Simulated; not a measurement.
Data sheet: ZrRu (DFT)

ZrRu:
```cif
data_RuZr
_chemical_formula_sum 'Zr1 Ru1'
_space_group_name_H-M_alt 'P 1'
_space_group_IT_number 1
_cell_length_a 3.20920
_cell_length_b 3.20920
_cell_length_c 3.20920
_cell_angle_alpha 90.000
_cell_angle_beta 90.000
_cell_angle_gamma 90.000
loop_
_space_group_symop_operation_xyz
  'x, y, z'
loop_
_atom_site_label
_atom_site_type_symbol
_atom_site_fract_x
_atom_site_fract_y
_atom_site_fract_z
_atom_site_occupancy
Zr1 Zr 0.50000 0.50000 0.50000 1
Ru1 Ru 0.00000 0.00000 0.00000 1
```

Space group Pm-3m (No. 221), CsCl type; conventional cell a = 3.209 Å, b = 3.209 Å, c = 3.209 Å, α = 90.00°, β = 90.00°, γ = 90.00°.

Method: the unnamed program at the LDA level (PAW). Geometry: relaxed at this level of theory. Other levels are named where they apply.

### Cell and energy

| Quantity | Value |
|---|---|
| Volume per atom | 16.53 Å³ |
| Density | 9.66 g/cm³ |
| Formation energy from the elements (no fitted shifts) | -0.64 eV/atom |

### Electronic structure

| Quantity | Result |
|---|---|
| Electronic character | metallic (no gap) |
| Density of states at the Fermi level | 0.26 states/eV per atom (mean over ±0.08 eV) |

### Mechanics

| Property | Value |
|---|---|
| Bulk modulus (Birch–Murnaghan fit) | 210 GPa |
| Pressure derivative B′ | 4.0 |
| Elastic constants (relaxed ions, GPa) | C11 = 364, C12 = 132, C44 = 68.0 |
| Mechanical stability | stable (all eigenvalues of C positive) |
| Hill bulk and shear moduli | 209 and 84.4 GPa |
| Young's modulus | 223 GPa |
| Poisson's ratio | 0.32 |
| Debye temperature from the elastic constants | 387 K |

### Phonons

| Property | Result |
|---|---|
| Highest zone-centre frequency | 192 cm^-1 |
| Zone-centre stability | no imaginary mode at Γ |

Measured values beside these (the calculation is for a static lattice, so differences also hold thermal and zero-point effects unless the basis says static lattice):

```tsv
quantity	measured	LDA	basis and source
ΔH_f (eV/atom)	-0.71	-0.64	room temperature; 298 K; as given in Amanda Wang, Ryan Kingsbury, Matthew McDermott et al., Scientific Reports (2021), doi:10.1038/s41598-021-94550-5
```

The workflow started from a Materials Project entry (that database holds measured and hypothetical structures alike); the Crystallography Open Database files this formula in space group No. 221, but the cells were not matched. Whether it is the stable phase at ambient conditions was not checked. Symmetry was held in the LDA relaxation. The run is not spin-polarised. As this level gives no gap, shear constants depend on the k-mesh and smearing (Fermi–Dirac, 0.1 eV here). As this level gives no gap, phonon frequencies hold no LO–TO term and depend on the k-mesh and smearing (Fermi–Dirac, 0.1 eV here). The references are the lowest solids computed at this level, not always the standard phases. Spin–orbit coupling is left out wherever it is not named.

Potentials: the later of the program's two PAW sets.
